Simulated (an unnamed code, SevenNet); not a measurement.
**LO phonon frequency at L of rock-salt NbC: levels of theory against measurement**

Reference value: 640 cm⁻¹ (measured, temperature not stated, not corrected to a static lattice; as tabulated in Savrasov (1996), arXiv:cond-mat/9604125).

Task: What do SevenNet-0, SevenNet-l3i5, LDA, PBE, PBEsol give, and how far is each from the reference?

Result: 
| level (code) | value (cm⁻¹) | cell (Å³/atom) | difference (%) |
|---|---|---|---|
| SevenNet-0 (SevenNet) | 652 | 11.43 | +1.9 |
| SevenNet-l3i5 (SevenNet) | 649 | 11.43 | +1.4 |
| LDA (unnamed code) | 670 | 10.85 | +4.7 |
| PBE (unnamed code) | 643 | 11.28 | +0.5 |
| PBEsol (unnamed code) | 660 | 11.01 | +3.1 |

Nearest, and too close to rank with a margin of 3.0 % (twice that across the reference) picked here for doubts on the reference and the settings, and for temperature and zero-point motion: PBE (+0.5 %), SevenNet-l3i5 (+1.4 %), SevenNet-0 (+1.9 %), PBEsol (+3.1 %). Farthest off: LDA (+4.7 %). Within 5 %: SevenNet-0, SevenNet-l3i5, LDA, PBE, PBEsol.

The reference has no zero-point or thermal correction, while the calculations are for a static lattice, so the differences are not the levels' errors alone.  Each level is taken at its own relaxed cell. Cutoffs differ between the levels. The unnamed code's density-functional and Hartree–Fock values are scalar-relativistic unless marked +SOC, with PAW data made under PBE.

Machine-learned potentials (SevenNet-0, SevenNet-l3i5) are trained on DFT data, which may include these solids.

Differences are worked out from the printed values.

The unnamed code is an electronic-structure program.
